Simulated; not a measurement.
**PH₂+ (singlet): correlated methods under varied settings at angle H2–P1–H3 = 120.2°**

What do other methods and options give for PH₂+ (singlet) at this geometry, and how long do they take?

Computed with an electronic-structure code, Gaussian basis. Level: the settings change from run to run.

9 further runs of the same task are left out: 7 that didn't finish, 2 set aside as unsound or not needed.

**1. The system**

The geometry derives from a PBE0/def2-TZVP stationary point (not a proven minimum). One angle is set to the value named; bond lengths are kept.

3 atoms, charge 1, spin multiplicity 1.

Atoms are counted from 1 here; the program's logs count them from 0.

Bond lengths: P1–H2 1.429 Å, P1–H3 1.429 Å. Angles: H2–P1–H3 120.2°.

**2. MP2 on RHF/cc-pVDZ**

File in.yaml:

```yaml
crystal:
  periodic: [false, false, false]
  atoms:
    - {symbol: P, position_ang: [0.000000, -0.043534, 0.000000]}
    - {symbol: H, position_ang: [0.000000, 0.668899, -1.238957]}
    - {symbol: H, position_ang: [0.000000, 0.668897, 1.238958]}
basis:
  gaussian: {orbitals: cc-pVDZ}
total_charge: 1
magnetization: {spin_polarized: false}
correlation: {method: mp2, electrons: outside_noble_gas}
```

Started as:

```bash
dft run in.yaml --threads 1 --pin off --events-out ev --progress --plain --max-ram 2393MiB
```

The program printed:

```text
Functional definition: HF
  name "HF"
  cite "Fock, Z. Phys. 61, 126 (1930) doi:10.1007/BF01340294"
  parent pbe
  exchange = exact_x
  correlation = 0
282 factors; integrals over basis functions are off by at most 1.2e-3 eV
mean field evaluation 1: about -9292.7343 eV, gradient 7.2e0 eV
mean field evaluation 2: about -9292.7344 eV, gradient 7.2e0 eV
mean field evaluation 4: about -9292.9795 eV, gradient 3.1e-1 eV
mean field evaluation 8: about -9292.9800 eV, gradient 1.2e-4 eV
mean field -9292.97998733 eV, -341.5107155262 hartree, gradient 2.7e-6 eV, S^2 0.000000; 0 other end points of the search recorded, 0 dependent functions left out; unrestricted orbitals would lower it
mean field evaluation 16: about -9293.4081 eV, gradient 6.1e-2 eV
5 core orbitals not correlated: weight in the atoms' cores, before any rotation towards them, 1.000 or more for the frozen orbitals, at most 0.000 for the correlated occupied ones
reference -9292.97998733 eV, -341.5107155262 hartree; 3, 3 occupied and 20, 20 virtual orbitals, 282 factors
second order -2.62236616 eV of doubles, -0.00000000 eV of singles
Total energy: -9295.60235348 eV, -341.6070857050 hartree
```

Wall time 0.34 s (1 thread of Intel Xeon at 2.50GHz, shared host).

**3. BCCD on RHF/cc-pVDZ**

in.yaml: that of step 2 with these lines changed.

```diff
@@ -10,2 +10,3 @@
 magnetization: {spin_polarized: false}
-correlation: {method: mp2, electrons: outside_noble_gas}
+correlation: {method: bccd, electrons: valence, diis_vectors: 1}
+accuracy: high
```

Launched as before.

The program printed, shortened:

```text
Functional definition: HF
  name "HF"
  cite "Fock, Z. Phys. 61, 126 (1930) doi:10.1007/BF01340294"
  parent pbe
[...]
544 factors; integrals over basis functions are off by at most 2.9e-9 eV
[...]
mean field -9292.97999309 eV, -341.5107157378 hartree, gradient 9.6e-9 eV, S^2 0.000000; 0 other end points of the search recorded, 0 dependent functions left out; unrestricted orbitals would lower it
5 core orbitals not correlated: weight in the atoms' cores, before any rotation towards them, 1.000 or more for the frozen orbitals, at most 0.000 for the correlated occupied ones
reference -9292.97999309 eV, -341.5107157378 hartree; 3, 3 occupied and 20, 20 virtual orbitals, 544 factors
second order -2.62239907 eV of doubles, -0.00000000 eV of singles
cycle   1  -3.17496020 eV  change   -5.5e-1 eV  update   6.1e-2
[...]
cycle  37  -3.43834998 eV  change  -3.3e-10 eV  update  2.6e-10
Total energy: -9296.41834307 eV, -341.6370727691 hartree
```

Run time: 1.2 s. Hardware: 1 thread of Intel Xeon at 2.50GHz, shared host.

From the report: correlation -3.4383 eV; largest double amplitude 0.13.

**4. NEVPT2(2,3)/6-31G**

File in.yaml:

```yaml
crystal:
  periodic: [false, false, false]
  atoms:
    - {symbol: P, position_ang: [0.000000, -0.043534, 0.000000]}
    - {symbol: H, position_ang: [0.000000, 0.668899, -1.238957]}
    - {symbol: H, position_ang: [0.000000, 0.668897, 1.238958]}
basis:
  gaussian: {orbitals: 6-31G, point_charges: [{charge: -0.50, position_ang: [4.953, 0.409, 0.551]}]}
total_charge: 1
correlation: {method: sc_nevpt2, electrons: outside_noble_gas, active_space: {window: {electrons: 2, orbitals: 3}}}
output: {forces: true}
```

Launched as before.

The program printed, shortened:

```text
Functional definition: HF
  name "HF"
  cite "Fock, Z. Phys. 61, 126 (1930) doi:10.1007/BF01340294"
  parent pbe
[...]
204 factors; integrals over basis functions are off by at most 2.5e-4 eV
[...]
mean field -9292.73674138 eV, -341.5017764023 hartree, gradient 2.7e-6 eV, S^2 0.000000; 0 other end points of the search recorded, 0 dependent functions left out; unrestricted orbitals would lower it
reference -9292.73674138 eV, -341.5017764023 hartree; 8, 8 occupied and 9, 9 virtual orbitals, 204 factors
state -9293.27163747 eV, -341.5214334712 hartree
state -9293.27163747 eV, -341.5214334712 hartree; corrected -9294.14074302 eV, -341.5533725113 hartree
state -9293.13397207 eV, -341.5163743613 hartree
state -9293.13397207 eV, -341.5163743613 hartree; corrected -9294.12917605 eV, -341.5529474328 hartree
state -9293.27163747 eV, -341.5214334712 hartree; corrected -9294.14074302 eV, -341.5533725113 hartree
[...]
Total energy: -9294.14074302 eV, -341.5533725113 hartree
Atom 0 at     0.000000    -0.043534     0.000000 Å, force     0.155423    -2.762722     0.291914 eV/Å
Atom 1 at     0.000000     0.668899    -1.238957 Å, force     0.078620     1.463294     0.138297 eV/Å
Atom 2 at     0.000000     0.668897     1.238958 Å, force     0.077457     1.305439    -0.395267 eV/Å
Dipole moment:     0.033613     0.376928     0.012266 e Å
```

It took 0.88 s on 1 thread of Intel Xeon at 2.50GHz, shared host.

From the report: 9 determinants; active occupations 1.97, 0.03, 0.00.

**5. NEVPT2(2,7)/def2-SVP**

File in.yaml:

```yaml
crystal:
  periodic: [false, false, false]
  atoms:
    - {symbol: P, position_ang: [0.000000, -0.043534, 0.000000]}
    - {symbol: H, position_ang: [0.000000, 0.668899, -1.238957]}
    - {symbol: H, position_ang: [0.000000, 0.668897, 1.238958]}
basis:
  gaussian: {orbitals: def2-SVP}
total_charge: 1
correlation: {method: sc_nevpt2, electrons: outside_noble_gas, active_space: {window: {electrons: 2, orbitals: 7}}}
```

Launched as before.

The program printed:

```text
Functional definition: HF
  name "HF"
  cite "Fock, Z. Phys. 61, 126 (1930) doi:10.1007/BF01340294"
  parent pbe
  exchange = exact_x
  correlation = 0
264 factors; integrals over basis functions are off by at most 9.2e-4 eV
mean field evaluation 1: about -9289.7744 eV, gradient 7.3e0 eV
mean field evaluation 2: about -9289.7745 eV, gradient 7.3e0 eV
mean field evaluation 4: about -9290.0089 eV, gradient 3.0e-1 eV
mean field evaluation 8: about -9290.0097 eV, gradient 2.0e-6 eV
mean field -9290.00969491 eV, -341.4015592932 hartree, gradient 4.6e-6 eV, S^2 0.000000; 0 other end points of the search recorded, 0 dependent functions left out; unrestricted orbitals would lower it
reference -9290.00969491 eV, -341.4015592932 hartree; 8, 8 occupied and 20, 20 virtual orbitals, 264 factors
state -9291.01438161 eV, -341.4384808484 hartree
state -9291.01438161 eV, -341.4384808484 hartree; corrected -9292.85455236 eV, -341.5061058762 hartree
WARN: 1 active orbitals are nearly empty or full. The corrections depend on them more than the energy does, and are more stable in an active space without them
Total energy: -9292.85455236 eV, -341.5061058762 hartree
```

It took 4.1 s on 1 thread of Intel Xeon at 2.50GHz, shared host.

From the report: 21 determinants; active occupations 1.90, 0.08, 0.01, 0.01, 0.00, 0.00, 0.00. The report marks this result as in doubt.

**6. CCSDT/cc-pVDZ**

File in.yaml:

```yaml
crystal:
  periodic: [false, false, false]
  atoms:
    - {symbol: P, position_ang: [0.000000, -0.043534, 0.000000]}
    - {symbol: H, position_ang: [0.000000, 0.668899, -1.238957]}
    - {symbol: H, position_ang: [0.000000, 0.668897, 1.238958]}
basis:
  gaussian: {orbitals: cc-pVDZ}
total_charge: 1
magnetization: {spin_polarized: true, initial_magnetization: 0}
hamiltonian: {xc: {name: PBE}}
correlation: {method: ccsdt, electrons: valence}
```

The command is unchanged.

The program printed, shortened:

```text
Functional definition: PBE
  name "PBE"
  cite "Perdew, Burke & Ernzerhof, Phys. Rev. Lett. 77, 3865 (1996) doi:10.1103/PhysRevLett.77.3865"
  parent pbe
[...]
498 factors; integrals over basis functions are off by at most 1.5e-7 eV
[...]
mean field -9305.15110963 eV, -341.9579960210 hartree, gradient 2.1e-6 eV, S^2 0.573967; 5 other end points of the search recorded, 0 dependent functions left out
5 core orbitals not correlated: weight in the atoms' cores, before any rotation towards them, 1.000 or more for the frozen orbitals, at most 0.000 for the correlated occupied ones
reference -9293.11575890 eV, -341.5157050393 hartree; 3, 3 occupied and 20, 20 virtual orbitals, 498 factors
second order -2.43745805 eV of doubles, -0.14294411 eV of singles
cycle   1  -3.02565100 eV  change   -4.5e-1 eV  update   5.1e-2
[...]
cycle  23  -3.32582564 eV  change    3.1e-7 eV  update   4.9e-7
Total energy: -9296.44158453 eV, -341.6379268771 hartree
```

Wall time 6.5 s (1 thread of Intel Xeon at 2.50GHz, shared host).

From the report: ⟨S²⟩ of the determinant 0.574 (pure singlet: 0.00); correlation -3.3258 eV; T1 0.142; largest double amplitude 0.20. The determinant is far from a pure spin state, so its energy mixes those of several spin states (harmless only where they are near-degenerate, as at dissociation). The orbitals are Kohn-Sham ones, so correlation energy and T1 don't compare with those on Hartree-Fock orbitals.

**7. BCCD(T) on UHF/aug-cc-pVDZ**

in.yaml: that of step 6 with these lines changed.

```diff
@@ -7,6 +7,7 @@
 basis:
-  gaussian: {orbitals: cc-pVDZ}
+  gaussian: {orbitals: aug-cc-pVDZ}
 total_charge: 1
 magnetization: {spin_polarized: true, initial_magnetization: 0}
-hamiltonian: {xc: {name: PBE}}
-correlation: {method: ccsdt, electrons: valence}
+correlation: {method: bccd_t, electrons: all}
+scf: {lower_state_search: off}
+output: {forces: true}
```

Same command.

The program printed, shortened:

```text
Functional definition: HF
  name "HF"
  cite "Fock, Z. Phys. 61, 126 (1930) doi:10.1007/BF01340294"
  parent pbe
[...]
446 factors; integrals over basis functions are off by at most 1.2e-3 eV
[...]
mean field -9293.46087908 eV, -341.5283879721 hartree, gradient 2.1e-6 eV, S^2 0.711757; 1 other end points of the search recorded, 0 dependent functions left out
reference -9293.46087908 eV, -341.5283879721 hartree; 8, 8 occupied and 37, 37 virtual orbitals, 446 factors
second order -2.51721112 eV of doubles, -0.00000000 eV of singles
cycle   1  -3.00612676 eV  change   -4.9e-1 eV  update   5.5e-2
[...]
cycle  30  -3.28520777 eV  change    5.5e-6 eV  update   3.0e-7
perturbative correction -0.08832950 eV, -0.0032460491 hartree
[...]
Total energy: -9296.83441635 eV, -341.6523631802 hartree
Atom 0 at     0.000000    -0.043534     0.000000 Å, force     0.000000    -3.105858    -0.000002 eV/Å
Atom 1 at     0.000000     0.668899    -1.238957 Å, force    -0.000000     1.552928     0.601296 eV/Å
Atom 2 at     0.000000     0.668897     1.238958 Å, force    -0.000000     1.552929    -0.601294 eV/Å
Dipole moment:    -0.000000     0.234960     0.000000 e Å
Checks for a lower state left out: starts, cluster_reference, orbital_swaps, neighbouring_geometries, increment
```

Wall time 26 s (1 thread of Intel Xeon at 2.50GHz, shared host); peak memory 0.26 GiB.

From the report: ⟨S²⟩ of the determinant 0.712 (pure singlet: 0.00); correlation -3.3735 eV; largest double amplitude 0.12. The determinant is far from a pure spin state, so its energy mixes those of several spin states (harmless only where they are near-degenerate, as at dissociation).

**8. The runs in one table**

Where basis and cores are those of an earlier FCI/cc-pVDZ run (-9296.5158 eV), and the state is the same kind, the miss against it is given. † marks a result that the program doubts.

| level | correlated | functions | energy (eV) | from FCI (meV) | time |
| --- | --- | --- | --- | --- | --- |
| MP2 on RHF/cc-pVDZ | outside noble gas | 28 | -9295.6024 | 913.4 | 0.34 s |
| BCCD on RHF/cc-pVDZ | valence | 28 | -9296.4183 | 97.4 | 1.2 s |
| NEVPT2(2,3)/6-31G (beside a point charge) | outside noble gas | 17 | -9294.1407 |  | 0.88 s |
| NEVPT2(2,7)/def2-SVP † | outside noble gas | 28 | -9292.8546 |  | 4.1 s |
| CCSDT/cc-pVDZ (on PBE orbitals) | valence | 28 | -9296.4416 | 74.2 | 6.5 s |
| BCCD(T) on UHF/aug-cc-pVDZ | all | 45 | -9296.8344 |  | 26 s |

**9. Results**

| quantity | value |
| --- | --- |
| runs | 6 |
| quickest | MP2 on RHF/cc-pVDZ, 0.34 s |
| slowest | BCCD(T) on UHF/aug-cc-pVDZ, 26 s |

**Reading.** Total energies in different bases, with other cores or another treatment of relativity can't be set against each other. BCCD(T) on UHF/aug-cc-pVDZ took 75 times as long as MP2 on RHF/cc-pVDZ; the jobs differ in more than the method. Among the correlated runs with a miss given, it spans +74 to +913 meV. Cores frozen from Kohn-Sham orbitals shift the total energy.
